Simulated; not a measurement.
System: fcc Al. Method: LDA (plane waves, PAW).

Numerical settings: plane-wave cutoff 520 eV, 28×28×28 k mesh, Fermi–Dirac smearing of the program's default width, scalar-relativistic PAW data made under PBE.

Computed at the level's own relaxed cell.

Elastic tensor (GPa, Voigt notation, ions relaxed):

```
  114.6    69.3    69.3     0.0     0.0     0.0
   69.3   114.6    69.3     0.0     0.0     0.0
   69.3    69.3   114.6     0.0     0.0     0.0
    0.0     0.0     0.0    30.2     0.0     0.0
    0.0     0.0     0.0     0.0    30.2     0.0
    0.0     0.0     0.0     0.0     0.0    30.2
```

### Question
Work out the Voigt, Reuss and Hill averages of the bulk and shear moduli, Young's modulus and Poisson's ratio from the printed constants.

### Answer
K_V = [C11 + C22 + C33 + 2(C12 + C13 + C23)]/9 = [343.8 + 2 × 207.9]/9 = 84.4 GPa. G_V = [343.8 − 207.9 + 3 × 90.6]/15 = 27.2 GPa. From the compliances S = C⁻¹, K_R = 84.4 and G_R = 26.6 GPa. Hill means: K = 84.4, G = 26.9 GPa. E = 9KG/(3K + G) = 73 GPa, ν = (3K − 2G)/(6K + 2G) = 0.36, K/G = 3.14.

Measured, for comparison: elastic constant C11 114 GPa, elastic constant C12 61.9 GPa, elastic constant C44 31.6 GPa (0 K, low-temperature values given for 0 K; zero-point effects included; as tabulated in Li et al. (2021), arXiv:2102.01972). Computed less measured: elastic constant C12 +12 %, elastic constant C44 -4.4 %. The computed C11 (114.6 GPa) lies only slightly above the measured 114 GPa.

Static lattice: no zero-point or thermal effects.
